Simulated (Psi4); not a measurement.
# A workflow on Cl2 (chlorine)

Aim: a geometry optimisation (wB97X-D/6-31G**), then vibrational wavenumbers, then the energy (CCSD(T)/cc-pVDZ) of Cl2 (chlorine). 

The calculation is run with Psi4 1.11.

**Experimental background.**

From Huber and Herzberg, Constants of Diatomic Molecules, for the gas: bond length 1.9879 Å; harmonic wavenumber 559.72 cm⁻¹.

How close the calculation comes is told below.

### 1 The system as given

Cl2: 2 atoms, total charge 0, spin state singlet. SMILES: `ClCl`. The shape is that of a PBE0-D4/def2-TZVP optimisation. The run starts from this shape.

Bond lengths: Cl1–Cl2 1.982 Å.

### 2 A geometry optimisation at wB97X-D/6-31G(d,p) (density fitting, Cartesian functions) (run 1)

File input.in:

```
memory 1600 MB

molecule {
  0 1
  Cl     0.845690    -0.281600     0.433600
  Cl    -0.845690     0.281600    -0.433600
}

set basis 6-31G**
set geom_maxiter 60

E, wfn = opt('wb97x-d', return_wfn=True)
print_variables()
```

Command:

```
psi4 -n 1 input.in input.out
```

input.out:

```text
[...]
  Running in d2h symmetry.
[...]
  Nuclear repulsion =   77.144132576525436
[...]
  Multiplicity = 1
[...]
  Nalpha       = 17
  Nbeta        = 17
[...]
    Number of basis functions: 38
[...]
   @DF-RKS iter   1:  -920.29973958802259   -5.97561e-02   9.79189e-03 DIIS/ADIIS
[...]
   @DF-RKS iter   6:  -920.31346073471752   -2.61480e-12   7.54007e-09 DIIS
[...]
    Orbital Energies [Eh]
    ---------------------
    Doubly Occupied:
       1B3u -101.770284     1Ag  -101.770282     2B3u   -9.641314
       2Ag    -9.641303     3Ag    -7.393391     3B3u   -7.393363
       1B2g   -7.378299     1B1g   -7.378299     1B1u   -7.378274
       1B2u   -7.378274     4Ag    -1.042022     4B3u   -0.869772
       5Ag    -0.556719     2B1u   -0.497653     2B2u   -0.497653
       2B2g   -0.393447     2B1g   -0.393447
[...]
  @DF-RKS Final Energy:  -920.31346073471752
   => Energetics <=
    Nuclear Repulsion Energy =             76.1544937211074284
    One-Electron Energy =               -1421.7373528754505969
    Two-Electron Energy =                 466.5967631315921835
    DFT Exchange-Correlation Energy =     -41.3273510045525612
    Empirical Dispersion Energy =          -0.0000137074138303
    VV10 Nonlocal Energy =                  0.0000000000000000
    Total Energy =                       -920.3134607347174097
[...]
 Multipole Moments:
 ------------------------------------------------------------------------------------
     Multipole            Electronic (a.u.)      Nuclear  (a.u.)        Total (a.u.)
 ------------------------------------------------------------------------------------
 L = 1.  Multiply by 2.5417464519 to convert [e a0] to [Debye]
 Dipole X            :          0.0000000            0.0000000            0.0000000
 Dipole Y            :          0.0000000            0.0000000            0.0000000
 Dipole Z            :          0.0000000            0.0000000            0.0000000
 Magnitude           :                                                    0.0000000
[...]
  -Total Gradient:
     Atom            X                  Y                   Z
    ------   -----------------  -----------------  -----------------
       1       -0.000250669247    -0.000000000000     0.000000000000
       2        0.000250669247     0.000000000000     0.000000000000
[...]
    Final optimized geometry and variables:
    Molecular point group: d2h
    Full point group: D_inf_h
    Geometry (in Angstrom), charge = 0, multiplicity = 1:
    CL           1.004091855982     0.000000000000     0.000000000000
    CL          -1.004091855982    -0.000000000000     0.000000000000
  Variable Map:
  ----------------------------------------------------------------------------
  "CURRENT ENERGY"                       =>    -920.313460734718
  "CURRENT REFERENCE ENERGY"             =>    -920.313460734718
  "DD SOLVATION ENERGY"                  =>       0.000000000000
  "DFT FUNCTIONAL TOTAL ENERGY"          =>    -920.313447027304
  "DFT TOTAL ENERGY"                     =>    -920.313460734717
  "DFT VV10 ENERGY"                      =>       0.000000000000
[...]
```

Standard output:

```text
Optimizer: Optimization complete!
```

Wall time 5.7 s (1 thread of AMD EPYC 7B13 (Zen 3), shared host); peak memory 0.27 GiB.

The path in brief:

```
step  energy from the first frame kept (eV)  largest force (eV/Å)
   0                                 0.0000                0.6066
   1                                -0.0073                0.2064
   2                                -0.0084                0.0129
```

After the run. Bond lengths: Cl1–Cl2 2.008 Å.

### 3 The harmonic vibrations at wB97X-D/6-31G(d,p) (density fitting, Cartesian functions) (run 2)

File job.py:

```python
import psi4

psi4.set_memory(1600000000)
psi4.set_num_threads(1)
psi4.set_output_file('run.log', False)

geom = psi4.geometry("""
Cl
Cl 1 2.008184
""")

psi4.set_options(dict(t=600.0, rotational_symmetry_number=2))

energy_value, wavefunction = psi4.frequencies("wb97x-d/6-31G**", molecule=geom, return_wfn=True)
print(f'total energy {energy_value:.8f} hartree = {energy_value * 27.211386:.5f} eV')
print('wavenumbers / cm^-1:', wavefunction.frequencies().np.round(1))
for k in ('ZPVE', 'ENTHALPY', 'GIBBS FREE ENERGY'):
    print(f'{k}: {psi4.variable(k):.8f} Eh')
```

Command:

```
python job.py
```

run.log, cut to the lines that bear on the results:

```text
[...]
  Running in d2h symmetry.
[...]
  Nuclear repulsion =   76.130494436369844
[...]
  Multiplicity = 1
[...]
  Nalpha       = 17
  Nbeta        = 17
[...]
    Number of basis functions: 38
[...]
   @DF-RKS iter   1:  -920.30060759172250   -9.35645e-02   9.61085e-03 ADIIS/DIIS
[...]
  Running in c2h symmetry.
[...]
   @DF-RKS iter   8:  -920.31346082361085   -2.16005e-12   5.19580e-09 DIIS
[...]
  @DF-RKS Final Energy:  -920.31346082361085
   => Energetics <=
    Nuclear Repulsion Energy =             76.1544790177040198
    One-Electron Energy =               -1421.7373244757104658
    Two-Electron Energy =                 466.5967492893288409
    DFT Exchange-Correlation Energy =     -41.3273509475034260
    Empirical Dispersion Energy =          -0.0000137074296948
    VV10 Nonlocal Energy =                  0.0000000000000000
    Total Energy =                       -920.3134608236107397
[...]
 Multipole Moments:
 ------------------------------------------------------------------------------------
     Multipole            Electronic (a.u.)      Nuclear  (a.u.)        Total (a.u.)
 ------------------------------------------------------------------------------------
 L = 1.  Multiply by 2.5417464519 to convert [e a0] to [Debye]
 Dipole X            :          0.0000000            0.0000000            0.0000000
 Dipole Y            :          0.0000000            0.0000000            0.0000000
 Dipole Z            :          0.0000000            0.0000000            0.0000000
 Magnitude           :                                                    0.0000000
[...]
  -Total Gradient:
     Atom            X                  Y                   Z
    ------   -----------------  -----------------  -----------------
       1        0.000000000000     0.000000078936     0.000250517523
       2        0.000000000000    -0.000000078936    -0.000250517523
[...]
  ==> Harmonic Vibrational Analysis <==
[...]
  Freq [cm^-1]                 579.5483
[...]
  IR activ [km/mol]             0.0000
[...]
  Total E_0, Enthalpy at 0 [K]                                                         -920.31214056 [Eh]
[...]
  Total H, Enthalpy at  600.00 [K]                                                     -920.30461408 [Eh]
[...]
  Total G, Gibbs energy at  600.00 [K]                                                 -920.36107985 [Eh]
[...]
```

Standard output:

```text
Warning: used thermodynamics relations inappropriate for low-frequency modes: ['579.5483']
total energy -920.31346086 hartree = -25043.00482 eV
wavenumbers / cm^-1: [579.5]
ZPVE: 0.00132031 Eh
ENTHALPY: -920.30461408 Eh
GIBBS FREE ENERGY: -920.36107985 Eh
```

Wall time 9.6 s (1 thread of AMD EPYC 7B13 (Zen 3), shared host); peak memory 0.26 GiB.

### 4 A single-point energy at CCSD(T)/cc-pVDZ (run 3)

File calc.dat:

```
memory 1600 MB

molecule molecule1 {
  0 1
  Cl     0.856680    -0.285259     0.439235
  Cl    -0.856680     0.285259    -0.439235
  symmetry c1
}

set {
  scf_type pk
  freeze_core true
}

energy_value, wavefunction = energy('ccsd(t)/cc-pVDZ', return_wfn=True)
print_variables()
```

Command:

```
psi4 calc.dat calc.out -n 1
```

calc.out:

```text
[...]
  Running in c1 symmetry.
[...]
  Nuclear repulsion =   76.154484299765855
[...]
  Multiplicity = 1
[...]
  Nalpha       = 17
  Nbeta        = 17
[...]
    Number of basis functions: 36
[...]
   @RHF iter   1:  -918.94795080115898   -1.57720e-01   4.04868e-03 ADIIS/DIIS
[...]
   @RHF iter   8:  -918.96098172170457   -3.63798e-12   6.30821e-09 DIIS
[...]
    Orbital Energies [Eh]
    ---------------------
    Doubly Occupied:
       1A   -104.894653     2A   -104.894652     3A    -10.619111
       4A    -10.619004     5A     -8.087217     6A     -8.087001
       7A     -8.081779     8A     -8.081779     9A     -8.081771
      10A     -8.081771    11A     -1.217977    12A     -1.019140
      13A     -0.593206    14A     -0.567151    15A     -0.567151
      16A     -0.446848    17A     -0.446848
[...]
  @RHF Final Energy:  -918.96098172170457
   => Energetics <=
    Nuclear Repulsion Energy =             76.1544842997658549
    One-Electron Energy =               -1421.4568189110600542
    Two-Electron Energy =                 426.3413528895895297
    Total Energy =                       -918.9609817217045702
[...]
 Multipole Moments:
 ------------------------------------------------------------------------------------
     Multipole            Electronic (a.u.)      Nuclear  (a.u.)        Total (a.u.)
 ------------------------------------------------------------------------------------
 L = 1.  Multiply by 2.5417464519 to convert [e a0] to [Debye]
 Dipole X            :         -0.0000000            0.0000000           -0.0000000
 Dipole Y            :          0.0000000            0.0000000            0.0000000
 Dipole Z            :          0.0000000            0.0000000            0.0000000
 Magnitude           :                                                    0.0000000
[...]
      * MP2 total energy                      = -919.231784421636235
[...]
      * CCSD total energy                     = -919.257313566391076
[...]
      * CCSD(T) total energy                  = -919.263664230733639
[...]
```

It took 5.4 s on 1 thread of AMD EPYC 7B13 (Zen 3), shared host; peak memory 0.27 GiB.

### 5 Outcome

| quantity | value |
| --- | --- |
| run 1, wB97X-D/6-31G**: total energy at the end | -920.31346 Eh |
| run 1, wB97X-D/6-31G**: dipole moment | 0.00 D |
| run 1, wB97X-D/6-31G**: HOMO energy | -10.71 eV |
| run 1, wB97X-D/6-31G**: LUMO energy | -1.54 eV |
| run 1, wB97X-D/6-31G**: HOMO–LUMO gap | 9.17 eV |
| run 1, wB97X-D/6-31G**: bond length | 2.008 Å |
| run 1, wB97X-D/6-31G**: dispersion energy | -0.04 kJ/mol |
| run 2, wB97X-D/6-31G**: harmonic wavenumber | 580 cm⁻¹ |
| run 2, wB97X-D/6-31G**: zero-point energy | 3.5 kJ/mol |
| run 2, wB97X-D/6-31G**: ideal-gas entropy at 600 K (symmetry number 2 as used) | 59.1 cal/(mol K) |
| run 3, CCSD(T)/cc-pVDZ: total energy | -919.26366 Eh |
| run 3, CCSD(T)/cc-pVDZ: HOMO energy (Hartree–Fock orbitals) | -12.16 eV |
| run 3, CCSD(T)/cc-pVDZ: LUMO energy (Hartree–Fock orbitals) | 0.94 eV |
| run 3, CCSD(T)/cc-pVDZ: HOMO–LUMO gap (Hartree–Fock orbitals) | 13.10 eV |
| run 3, CCSD(T)/cc-pVDZ: correlation energy (10 core orbitals frozen) | -302.7 mEh |
| run 3, CCSD(T)/cc-pVDZ: (T) correction | -6.35 mEh |
| run 3, CCSD(T)/cc-pVDZ: T1 diagnostic | 0.007 |

**Reading.** The optimisation (run 1, wB97X-D/6-31G**) took 3 steps and changed the energy by -0.008 eV. The one mode (run 2, wB97X-D/6-31G**) is real, so the shape is a minimum at this level. At wB97X-D/6-31G**: Experiment gives 560 cm⁻¹ for the harmonic wavenumber (Huber and Herzberg, Constants of Diatomic Molecules), so the computed value is 20 cm⁻¹ (4 %) too high. The triples (run 3, CCSD(T)/cc-pVDZ) make up 2.1 % of the correlation energy.
